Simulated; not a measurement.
# Si³⁺ in [Ne] 3s1: an all-electron calculation

What are the levels of the silicon ion Si3+, how large are its shells, and how does its energy divide?

Program: a radial shooting solver on a logarithmic mesh, Libxc functionals. Level of theory: Dirac Kohn-Sham, LDA (Slater exchange, Perdew-Wang correlation), spin-unpolarised, spherical densities, finite nucleus. These are calculated values, not measurements, unless marked.

### 1 The system

| Quantity | Value |
| --- | --- |
| element | silicon (Z = 14) |
| charge | +3 |
| electrons | 11 |
| configuration | [Ne] 3s1 |
| nuclear rms radius | 3.1224 fm |

Outer shells as boxes (Hund's rule):

Si³⁺
```
[Ne] core
3s [↑ ]
```

### 2 Self-consistent calculation

The run's settings:

```text
Z 14
configuration [Ne] 3s1
relativity Dirac
functional lda,pw
spin unpolarised
j_filling energy
nucleus finite rms 3.1224 fm
c 137.035999084
```

What does the calculation give?

As calculated:

```
                        quantity                   value
                    total energy      -286.68777 hartree
exchange-correlation share of it                  6.54 %
                            −T/E                  1.0022
          highest occupied level       3s1/2, -39.688 eV
    most extended occupied level  3s1/2, <r> = 1.84 bohr
 radius at density 0.001 e/bohr³               3.03 bohr
    maxima of the radial density                       2
         ionisation energy, NIST        45.142 (exp.) eV
```

What this shows: The radial density shows 2 maxima for 3 occupied principal shells; where shells overlap, one shows as a shoulder or not at all. −T/E is 1.002: with relativity the kinetic term as defined here no longer equals −E. Minus the highest eigenvalue, 39.688 eV, is 88 % of the tabulated ionisation energy (45.142 eV); the potential of a semilocal functional falls off too fast, so its top eigenvalue is too shallow. Spin polarisation and multiplet splitting are left out.

**Sources of the measured values.**

From NIST: ionisation energy of Si³⁺ 45.1418 eV.

Time and hardware: the run behind this needed 0.04 s (wall time) on one thread (processor not recorded).
